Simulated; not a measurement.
Cr (bcc (W type)): measured values beside static-lattice DFT from the program (plane waves, PAW), each functional on its own relaxed cell.

Basis and source of the measured values:
- a, V: static lattice; 0 K; corrected for temperature and zero-point phonon effects; as given in H. Levämäki, M. P. J. Punkkinen, K. Kokko et al., Physical Review B (2014), arXiv:1402.3671

```tsv
quantity	measured	LDA	PBE	PBE+D3(BJ)	PBEsol	r²SCAN	r²SCAN+D4
a (Å)	2.877	2.788	…	2.832	2.814	2.962	2.948
V (Å³/atom)	11.91	10.84	…	11.36	11.15	12.99	12.81
```

Q: Some entries are withheld; supply them.

A: 
- a (Å), PBE: 2.866
- V (Å³/atom), PBE: 11.77

Errors where the measurement is reduced to the static lattice: a: LDA -3.1 %, PBE -0.4 %, PBE+D3(BJ) -1.5 %, PBEsol -2.2 %, r²SCAN 2.9 %, r²SCAN+D4 2.5 %; V: LDA -9.0 %, PBE -1.2 %, PBE+D3(BJ) -4.6 %, PBEsol -6.4 %, r²SCAN 9.1 %, r²SCAN+D4 7.6 %.

Spin orders computed, not proven ground states: Cr, bcc (W type) with PBE antiferromagnetic; Cr, bcc (W type) with PBE+D3(BJ) antiferromagnetic; Cr, bcc (W type) with r²SCAN antiferromagnetic; Cr, bcc (W type) with r²SCAN+D4 antiferromagnetic. Began spin-polarised and lost the moments: Cr, bcc (W type) with LDA; Cr, bcc (W type) with PBEsol. All cells were relaxed under the symmetry of their starts (and spin orders); stability against distortions was not tested throughout.

Potentials: the earlier of the program's two PAW sets. The files were generated under PBE; for other functionals the program regenerates the frozen cores, and for LDA and PBEsol the local potential too.

The program is a plane-wave DFT code.
